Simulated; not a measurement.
**BH4+ (singlet): one geometry, many settings at distance B1–H3 = 1.634 Å**

What do other methods and options give for BH4+ (singlet) at this geometry, and how long do they take?

Computed with an electronic-structure code, Gaussian basis. Level: the settings change from run to run.

21 further runs of the same task are left out: 1 for a mislabelled method, 15 that didn't finish, 5 set aside as unsound or not needed.

### Step 1. The system

The geometry derives from a PBE0/def2-TZVP stationary point (not a proven minimum). One bond is set to the value named and the two fragments are kept rigid.

5 atoms, charge 1, spin multiplicity 1.

Atoms are counted from 1 here; the program's logs count them from 0.

Bond lengths: B1–H2 1.210 Å, B1–H4 1.210 Å, B1–H5 1.210 Å. Angles: H2–B1–H4 90.0°, H2–B1–H5 180.0°, H4–B1–H5 90.0°.

### Step 2. HF/STO-3G

Contents of in.yaml:

```yaml
crystal:
  periodic: [false, false, false]
  atoms:
    - {symbol: B, position_ang: [0.000507, 0.020215, -0.020481]}
    - {symbol: H, position_ang: [-0.015076, 0.881641, 0.829352]}
    - {symbol: H, position_ang: [-0.028284, -1.127430, 1.142291]}
    - {symbol: H, position_ang: [0.021830, 0.870181, -0.881652]}
    - {symbol: H, position_ang: [0.016090, -0.841212, -0.870314]}
basis:
  gaussian: {orbitals: STO-3G, point_charges: [{charge: 0.50, position_ang: [4.452, 0.846, -0.250]}]}
total_charge: 1
magnetization: {spin_polarized: false}
hamiltonian: {xc: hf}
scf: {lower_state_search: off}
output: {orbitals: {seedname: orbitals}}
```

Launch:

```
$ dft run in.yaml --threads 1 --pin off --events-out ev --progress --plain --max-ram 2393MiB
```

Log:

```text
Functional definition: HF
  name "HF"
  cite "Fock, Z. Phys. 61, 126 (1930) doi:10.1007/BF01340294"
  parent pbe
  exchange = exact_x
  correlation = 0
these checks for a lower state are left out or cut short: stability, starts, cluster_reference, orbital_swaps, neighbouring_geometries, increment
114 factors; integrals over basis functions are off by at most 7.6e-6 eV
mean field evaluation 1: about -710.7375 eV, gradient 9.8e0 eV
mean field evaluation 2: about -710.7250 eV, gradient 9.7e0 eV
mean field evaluation 4: about -711.1967 eV, gradient 2.0e-1 eV
mean field evaluation 8: about -711.1966 eV, gradient 2.2e-5 eV
mean field -711.19659965 eV, -26.1359929708 hartree, gradient 2.3e-6 eV, S^2 0.000000; 0 other end points of the search recorded, 0 dependent functions left out
reference -711.19659965 eV, -26.1359929708 hartree; 4, 4 occupied and 5, 5 virtual orbitals, 114 factors
Total energy: -711.19659965 eV, -26.1359929708 hartree
Checks for a lower state left out: stability, starts, cluster_reference, orbital_swaps, neighbouring_geometries, increment
```

Wall time 0.06 s (1 thread of Intel Xeon Platinum 8375C at 2.90GHz, shared host).

### Step 3. NEVPT2(6,5)/cc-pVDZ

Contents of in.yaml:

```yaml
crystal:
  periodic: [false, false, false]
  atoms:
    - {symbol: B, position_ang: [0.000507, 0.020215, -0.020481]}
    - {symbol: H, position_ang: [-0.015076, 0.881641, 0.829352]}
    - {symbol: H, position_ang: [-0.028284, -1.127430, 1.142291]}
    - {symbol: H, position_ang: [0.021830, 0.870181, -0.881652]}
    - {symbol: H, position_ang: [0.016090, -0.841212, -0.870314]}
basis:
  gaussian: {orbitals: cc-pVDZ}
total_charge: 1
correlation: {method: sc_nevpt2, electrons: outside_noble_gas, active_space: {window: {electrons: 6, orbitals: 5}, states: [{multiplicity: 1, weights: [1, 1, 0.5]}, {multiplicity: 3, weights: [1]}]}}
output: {forces: true}
```

Launched as before.

Log, shortened:

```text
Functional definition: HF
  name "HF"
  cite "Fock, Z. Phys. 61, 126 (1930) doi:10.1007/BF01340294"
  parent pbe
[...]
643 factors; integrals over basis functions are off by at most 2.3e-7 eV
[...]
mean field -721.44519424 eV, -26.5126218753 hartree, gradient 3.1e-6 eV, S^2 0.000000; 0 other end points of the search recorded, 0 dependent functions left out; unrestricted orbitals would lower it
reference -721.44519424 eV, -26.5126218753 hartree; 4, 4 occupied and 30, 30 virtual orbitals, 643 factors
state -722.37526735 eV, -26.5468014316 hartree
state -716.19174343 eV, -26.3195611189 hartree
state -714.79923943 eV, -26.2683875407 hartree
state -722.37526735 eV, -26.5468014316 hartree; corrected -724.52998508 eV, -26.6259858477 hartree
state -716.19174343 eV, -26.3195611189 hartree; corrected -718.33084135 eV, -26.3981715174 hartree
state -714.79923943 eV, -26.2683875407 hartree; corrected -717.31610485 eV, -26.3608806388 hartree
state -718.66843619 eV, -26.4105778991 hartree
state -718.66843619 eV, -26.4105778991 hartree; corrected -720.57097702 eV, -26.4804949848 hartree
[...]
Total energy: -720.59710168 eV, -26.4814550484 hartree
Atom 0 at     0.000507     0.020215    -0.020481 Å, force    -0.055321    -2.205174     2.234242 eV/Å
Atom 1 at    -0.015076     0.881641     0.829352 Å, force    -0.007970     0.468619     0.438811 eV/Å
Atom 2 at    -0.028284    -1.127430     1.142291 Å, force     0.017829     0.710699    -0.720067 eV/Å
Atom 3 at     0.021830     0.870181    -0.881652 Å, force     0.036902     1.470971    -1.490361 eV/Å
Atom 4 at     0.016090    -0.841212    -0.870314 Å, force     0.008559    -0.445115    -0.462625 eV/Å
Dipole moment:    -0.001794    -0.071520     0.072463 e Å
```

It took 0.75 s on 1 thread of Intel Xeon Platinum 8375C at 2.90GHz, shared host.

From the report: 28 determinants; active occupations (of the averaged states) 1.97, 1.85, 1.37, 0.43, 0.38.

### Step 4. CISD/cc-pVDZ

Contents of in.yaml:

```yaml
crystal:
  periodic: [false, false, false]
  atoms:
    - {symbol: B, position_ang: [0.000507, 0.020215, -0.020481]}
    - {symbol: H, position_ang: [-0.015076, 0.881641, 0.829352]}
    - {symbol: H, position_ang: [-0.028284, -1.127430, 1.142291]}
    - {symbol: H, position_ang: [0.021830, 0.870181, -0.881652]}
    - {symbol: H, position_ang: [0.016090, -0.841212, -0.870314]}
basis:
  gaussian: {orbitals: cc-pVDZ, fitting: {mean_field: def2-universal-jkfit}}
total_charge: 1
correlation: {active_space: {ras: {orbitals: [3, 0, 30], electrons: 6, max_holes: 2, max_particles: 2}, fixed_orbitals: true}}
```

The command is unchanged.

Log:

```text
Functional definition: HF
  name "HF"
  cite "Fock, Z. Phys. 61, 126 (1930) doi:10.1007/BF01340294"
  parent pbe
  exchange = exact_x
  correlation = 0
147 factors; integrals over basis functions are off by at most 4.6e-1 eV
mean field evaluation 1: about -720.9446 eV, gradient 1.1e1 eV
mean field evaluation 2: about -721.4161 eV, gradient 2.4e0 eV
mean field evaluation 4: about -721.4453 eV, gradient 7.3e-2 eV
mean field -721.44536460 eV, -26.5126281357 hartree, gradient 1.1e-6 eV, S^2 0.000000; 0 other end points of the search recorded, 0 dependent functions left out
reference -721.44536460 eV, -26.5126281357 hartree; 4, 4 occupied and 30, 30 virtual orbitals, 147 factors
state -725.07577403 eV, -26.6460432216 hartree
Total energy: -725.07577403 eV, -26.6460432216 hartree
```

It took 0.48 s on 1 thread of Intel Xeon Platinum 8375C at 2.90GHz, shared host.

From the report: 3,331 determinants.

### Step 5. BCCD(T) on RHF/cc-pVDZ

Edit in.yaml of step 4 so:

```diff
@@ -9,4 +9,7 @@
 basis:
-  gaussian: {orbitals: cc-pVDZ, fitting: {mean_field: def2-universal-jkfit}}
+  gaussian: {orbitals: cc-pVDZ}
 total_charge: 1
-correlation: {active_space: {ras: {orbitals: [3, 0, 30], electrons: 6, max_holes: 2, max_particles: 2}, fixed_orbitals: true}}
+magnetization: {spin_polarized: false}
+correlation: {method: bccd_t, electrons: all, diis_vectors: 2}
+scf: {lower_state_search: off}
+output: {forces: true}
```

Same command.

Log, shortened:

```text
Functional definition: HF
  name "HF"
  cite "Fock, Z. Phys. 61, 126 (1930) doi:10.1007/BF01340294"
  parent pbe
[...]
305 factors; integrals over basis functions are off by at most 1.6e-3 eV
[...]
mean field -721.44519411 eV, -26.5126218705 hartree, gradient 3.1e-6 eV, S^2 0.000000; 0 other end points of the search recorded, 0 dependent functions left out; unrestricted orbitals would lower it
reference -721.44519411 eV, -26.5126218705 hartree; 4, 4 occupied and 30, 30 virtual orbitals, 305 factors
second order -3.05582496 eV of doubles, -0.00000000 eV of singles
cycle   1  -3.59181884 eV  change   -5.4e-1 eV  update   6.1e-2
[...]
cycle  12  -3.83407292 eV  change    1.8e-6 eV  update   5.4e-6
perturbative correction -0.09208718 eV, -0.0033841414 hartree
[...]
Total energy: -725.37135421 eV, -26.6569055928 hartree
Atom 0 at     0.000507     0.020215    -0.020481 Å, force    -0.063168    -2.517973     2.551164 eV/Å
Atom 1 at    -0.015076     0.881641     0.829352 Å, force    -0.007912     0.049139     0.373769 eV/Å
Atom 2 at    -0.028284    -1.127430     1.142291 Å, force     0.057219     2.280839    -2.310905 eV/Å
Atom 3 at     0.021830     0.870181    -0.881652 Å, force     0.014111     0.562469    -0.569883 eV/Å
Atom 4 at     0.016090    -0.841212    -0.870314 Å, force    -0.000249    -0.374475    -0.044145 eV/Å
Dipole moment:    -0.002277    -0.090755     0.091951 e Å
Checks for a lower state left out: starts, cluster_reference, orbital_swaps, neighbouring_geometries, increment
```

It took 0.63 s on 1 thread of Intel Xeon Platinum 8375C at 2.90GHz, shared host.

From the report: correlation -3.9262 eV; largest double amplitude 0.17.

### Step 6. BCCD(T) on RHF/cc-pVDZ

Edit in.yaml of step 5 so:

```diff
@@ -12,4 +12,3 @@
 magnetization: {spin_polarized: false}
-correlation: {method: bccd_t, electrons: all, diis_vectors: 2}
+correlation: {method: bccd_t, electrons: outside_noble_gas}
 scf: {lower_state_search: off}
-output: {forces: true}
```

Same command.

Log, shortened:

```text
Functional definition: HF
  name "HF"
  cite "Fock, Z. Phys. 61, 126 (1930) doi:10.1007/BF01340294"
  parent pbe
[...]
305 factors; integrals over basis functions are off by at most 1.6e-3 eV
[...]
mean field -721.44519411 eV, -26.5126218705 hartree, gradient 3.1e-6 eV, S^2 0.000000; 0 other end points of the search recorded, 0 dependent functions left out
1 core orbitals not correlated: weight in the atoms' cores, before any rotation towards them, 1.000 or more for the frozen orbitals, at most 0.000 for the correlated occupied ones
reference -721.44519411 eV, -26.5126218705 hartree; 3, 3 occupied and 30, 30 virtual orbitals, 305 factors
second order -3.00458787 eV of doubles, -0.00000000 eV of singles
cycle   1  -3.54342379 eV  change   -5.4e-1 eV  update   6.1e-2
[...]
cycle  10  -3.78702395 eV  change   -3.0e-8 eV  update   2.0e-6
perturbative correction -0.09072393 eV, -0.0033340431 hartree
Total energy: -725.32294200 eV, -26.6551264770 hartree
Checks for a lower state left out: stability, starts, cluster_reference, orbital_swaps, neighbouring_geometries, increment
```

Run time: 0.3 s. Hardware: 1 thread of Intel Xeon Platinum 8375C at 2.90GHz, shared host.

From the report: correlation -3.8777 eV; largest double amplitude 0.17.

### Step 7. CCSDT on RHF/cc-pVDZ

Edit in.yaml of step 6 so:

```diff
@@ -9,6 +9,6 @@
 basis:
-  gaussian: {orbitals: cc-pVDZ}
+  gaussian: {orbitals: cc-pVDZ, point_charges: [{charge: -1.00, position_ang: [4.017, 0.603, 0.493]}]}
 total_charge: 1
 magnetization: {spin_polarized: false}
-correlation: {method: bccd_t, electrons: outside_noble_gas}
-scf: {lower_state_search: off}
+correlation: {method: ccsdt, electrons: outside_noble_gas}
+accuracy: high
```

The command is unchanged.

Log, shortened:

```text
Functional definition: HF
  name "HF"
  cite "Fock, Z. Phys. 61, 126 (1930) doi:10.1007/BF01340294"
  parent pbe
[...]
742 factors; integrals over basis functions are off by at most 3.2e-9 eV
[...]
mean field -724.87446384 eV, -26.6386452085 hartree, gradient 1.2e-8 eV, S^2 0.000000; 0 other end points of the search recorded, 0 dependent functions left out; unrestricted orbitals would lower it
1 core orbitals not correlated: weight in the atoms' cores, before any rotation towards them, 1.000 or more for the frozen orbitals, at most 0.000 for the correlated occupied ones
reference -724.87446384 eV, -26.6386452085 hartree; 3, 3 occupied and 30, 30 virtual orbitals, 742 factors
second order -3.01098068 eV of doubles, -0.00000000 eV of singles
cycle   1  -3.54563311 eV  change   -5.3e-1 eV  update   6.6e-2
[...]
cycle  22  -3.90883257 eV  change  -5.1e-11 eV  update  4.4e-10
Total energy: -728.78329641 eV, -26.7822921561 hartree
```

Run time: 1.6 s. Hardware: 1 thread of Intel Xeon Platinum 8375C at 2.90GHz, shared host.

From the report: correlation -3.9088 eV; T1 0.015; largest double amplitude 0.18.

### Step 8. CCSDT on RHF/def2-SVP

Edit in.yaml of step 7 so:

```diff
@@ -9,3 +9,3 @@
 basis:
-  gaussian: {orbitals: cc-pVDZ, point_charges: [{charge: -1.00, position_ang: [4.017, 0.603, 0.493]}]}
+  gaussian: {orbitals: def2-SVP}
 total_charge: 1
@@ -13,2 +13,2 @@
 correlation: {method: ccsdt, electrons: outside_noble_gas}
-accuracy: high
+output: {forces: true}
```

The command is unchanged.

Log, shortened:

```text
Functional definition: HF
  name "HF"
  cite "Fock, Z. Phys. 61, 126 (1930) doi:10.1007/BF01340294"
  parent pbe
[...]
634 factors; integrals over basis functions are off by at most 2.4e-7 eV
[...]
mean field -720.86371375 eV, -26.4912528612 hartree, gradient 2.7e-6 eV, S^2 0.000000; 0 other end points of the search recorded, 0 dependent functions left out; unrestricted orbitals would lower it
[...]
1 core orbitals not correlated: weight in the atoms' cores, before any rotation towards them, 1.000 or more for the frozen orbitals, at most 0.000 for the correlated occupied ones
reference -720.86371375 eV, -26.4912528612 hartree; 3, 3 occupied and 30, 30 virtual orbitals, 634 factors
second order -2.99585848 eV of doubles, -0.00000000 eV of singles
cycle   1  -3.51498443 eV  change   -5.2e-1 eV  update   6.5e-2
[...]
cycle  13  -3.86834474 eV  change   -2.9e-7 eV  update   1.5e-7
[...]
Total energy: -724.73205848 eV, -26.6334119083 hartree
Atom 0 at     0.000507     0.020215    -0.020481 Å, force    -0.063739    -2.540709     2.574200 eV/Å
Atom 1 at    -0.015076     0.881641     0.829352 Å, force    -0.007234     0.036133     0.340419 eV/Å
Atom 2 at    -0.028284    -1.127430     1.142291 Å, force     0.058084     2.315287    -2.345806 eV/Å
Atom 3 at     0.021830     0.870181    -0.881652 Å, force     0.013302     0.530237    -0.537227 eV/Å
Atom 4 at     0.016090    -0.841212    -0.870314 Å, force    -0.000413    -0.340947    -0.031586 eV/Å
Dipole moment:    -0.002296    -0.091510     0.092717 e Å
```

Run time: 2.8 s. Hardware: 1 thread of Intel Xeon Platinum 8375C at 2.90GHz, shared host.

From the report: correlation -3.8683 eV; T1 0.015; largest double amplitude 0.18.

### Step 9. CCSDT/cc-pVDZ

Edit in.yaml of step 8 so:

```diff
@@ -9,6 +9,8 @@
 basis:
-  gaussian: {orbitals: def2-SVP}
+  gaussian: {orbitals: cc-pVDZ}
 total_charge: 1
-magnetization: {spin_polarized: false}
-correlation: {method: ccsdt, electrons: outside_noble_gas}
+magnetization: {spin_polarized: true, initial_magnetization: 0}
+hamiltonian: {xc: {name: PBE0}}
+correlation: {method: ccsdt, electrons: all}
+scf: {lower_state_search: off}
 output: {forces: true}
```

The command is unchanged.

Log, shortened:

```text
Functional definition: PBE0
  name "PBE0"
  cite "Adamo & Barone, J. Chem. Phys. 110, 6158 (1999) doi:10.1063/1.478522"
  cite "Perdew, Burke & Ernzerhof, Phys. Rev. Lett. 77, 3865 (1996) doi:10.1103/PhysRevLett.77.3865"
  parent pbe
[...]
643 factors; integrals over basis functions are off by at most 2.3e-7 eV
[...]
mean field -726.95938963 eV, -26.7152648183 hartree, gradient 1.9e-6 eV, S^2 0.000000; 0 other end points of the search recorded, 0 dependent functions left out
reference -721.36945951 eV, -26.5098386753 hartree; 4, 4 occupied and 30, 30 virtual orbitals, 643 factors
second order -3.12365126 eV of doubles, -0.06184875 eV of singles
cycle   1  -3.68493834 eV  change   -5.0e-1 eV  update   6.3e-2
[...]
cycle  13  -4.02044821 eV  change   -3.3e-7 eV  update   1.5e-7
[...]
Total energy: -725.38990772 eV, -26.6575874219 hartree
Atom 0 at     0.000507     0.020215    -0.020481 Å, force    -0.063017    -2.511940     2.545052 eV/Å
Atom 1 at    -0.015076     0.881641     0.829352 Å, force    -0.008046     0.054295     0.380715 eV/Å
Atom 2 at    -0.028284    -1.127430     1.142291 Å, force     0.057025     2.273082    -2.303045 eV/Å
Atom 3 at     0.021830     0.870181    -0.881652 Å, force     0.014201     0.566054    -0.573515 eV/Å
Atom 4 at     0.016090    -0.841212    -0.870314 Å, force    -0.000163    -0.381491    -0.049206 eV/Å
Dipole moment:    -0.002267    -0.090371     0.091563 e Å
Checks for a lower state left out: starts, cluster_reference, orbital_swaps, neighbouring_geometries, increment
```

Wall time 23 s (1 thread of Intel Xeon Platinum 8375C at 2.90GHz, shared host); peak memory 0.49 GiB.

From the report: ⟨S²⟩ of the determinant 0.000 (pure singlet: 0.00); correlation -4.0204 eV; T1 0.006; largest double amplitude 0.18. The orbitals are Kohn-Sham ones, so correlation energy and T1 don't compare with those on Hartree-Fock orbitals.

### Step 10. CCSDT(Q)/B/6-31++G**

Edit in.yaml of step 9 so:

```diff
@@ -9,3 +9,3 @@
 basis:
-  gaussian: {orbitals: cc-pVDZ}
+  gaussian: {orbitals: "6-31++G**"}
 total_charge: 1
@@ -13,4 +13,3 @@
 hamiltonian: {xc: {name: PBE0}}
-correlation: {method: ccsdt, electrons: all}
-scf: {lower_state_search: off}
+correlation: {method: ccsdt_q_b, electrons: outside_noble_gas}
 output: {forces: true}
```

The command is unchanged.

Log, shortened:

```text
Functional definition: PBE0
  name "PBE0"
  cite "Adamo & Barone, J. Chem. Phys. 110, 6158 (1999) doi:10.1063/1.478522"
  cite "Perdew, Burke & Ernzerhof, Phys. Rev. Lett. 77, 3865 (1996) doi:10.1103/PhysRevLett.77.3865"
  parent pbe
[...]
747 factors; integrals over basis functions are off by at most 2.4e-7 eV
[...]
mean field -727.01048044 eV, -26.7171423709 hartree, gradient 7.1e-7 eV, S^2 0.000000; 0 other end points of the search recorded, 0 dependent functions left out
1 core orbitals not correlated: weight in the atoms' cores, before any rotation towards them, 1.000 or more for the frozen orbitals, at most 0.000 for the correlated occupied ones
reference -721.35340998 eV, -26.5092488658 hartree; 3, 3 occupied and 39, 39 virtual orbitals, 747 factors
second order -3.07835296 eV of doubles, -0.06254340 eV of singles
cycle   1  -3.56882467 eV  change   -4.3e-1 eV  update   6.0e-2
[...]
cycle  13  -3.89034195 eV  change   -2.1e-7 eV  update   1.3e-7
perturbative correction -0.00534310 eV, -0.0001963554 hartree
[...]
Total energy: -725.24909504 eV, -26.6524126511 hartree
Atom 0 at     0.000507     0.020215    -0.020481 Å, force    -0.055645    -2.218102     2.247341 eV/Å
Atom 1 at    -0.015076     0.881641     0.829352 Å, force    -0.002690    -0.263406     0.085414 eV/Å
Atom 2 at    -0.028284    -1.127430     1.142291 Å, force     0.057876     2.306998    -2.337408 eV/Å
Atom 3 at     0.021830     0.870181    -0.881652 Å, force     0.006433     0.256427    -0.259807 eV/Å
Atom 4 at     0.016090    -0.841212    -0.870314 Å, force    -0.005973    -0.081917     0.264461 eV/Å
Dipole moment:    -0.002198    -0.087606     0.088761 e Å
```

Run time: 62 s. Hardware: 1 thread of Intel Xeon Platinum 8375C at 2.90GHz, shared host; peak memory 1.3 GiB.

From the report: ⟨S²⟩ of the determinant 0.000 (pure singlet: 0.00); correlation -3.8957 eV; T1 0.006; largest double amplitude 0.18. The orbitals are Kohn-Sham ones, so correlation energy and T1 don't compare with those on Hartree-Fock orbitals.

### Step 11. All runs side by side

Where basis and cores are those of an earlier FCI/cc-pVDZ run (-725.3483 eV), and the state is the same kind, the miss against it is given.

| level | correlated | functions | energy (eV) | from FCI (meV) | time |
| --- | --- | --- | --- | --- | --- |
| HF/STO-3G (beside a point charge) |  | 9 | -711.1966 |  | 0.06 s |
| NEVPT2(6,5)/cc-pVDZ (mean of several states) | outside noble gas | 34 | -720.5971 |  | 0.75 s |
| CISD/cc-pVDZ | valence | 34 | -725.0758 |  | 0.48 s |
| BCCD(T) on RHF/cc-pVDZ | all | 34 | -725.3714 |  | 0.63 s |
| BCCD(T) on RHF/cc-pVDZ | outside noble gas | 34 | -725.3229 | 25.3 | 0.3 s |
| CCSDT on RHF/cc-pVDZ (beside a point charge) | outside noble gas | 34 | -728.7833 |  | 1.6 s |
| CCSDT on RHF/def2-SVP | outside noble gas | 34 | -724.7321 |  | 2.8 s |
| CCSDT/cc-pVDZ (on PBE0 orbitals) | all | 34 | -725.3899 |  | 23 s |
| CCSDT(Q)/B/6-31++G** (on PBE0 orbitals) | outside noble gas | 43 | -725.2491 |  | 62 s |

### Step 12. What came out

```
quantity                                          value
    runs                                              9
quickest      HF/STO-3G (beside a point charge), 0.06 s
 slowest  CCSDT(Q)/B/6-31++G** (on PBE0 orbitals), 62 s
```

**Reading.** Total energies in different bases, with other cores or another treatment of relativity can't be set against each other. CCSDT(Q)/B/6-31++G** (on PBE0 orbitals) took 1025 times as long as HF/STO-3G (beside a point charge); the jobs differ in more than the method.
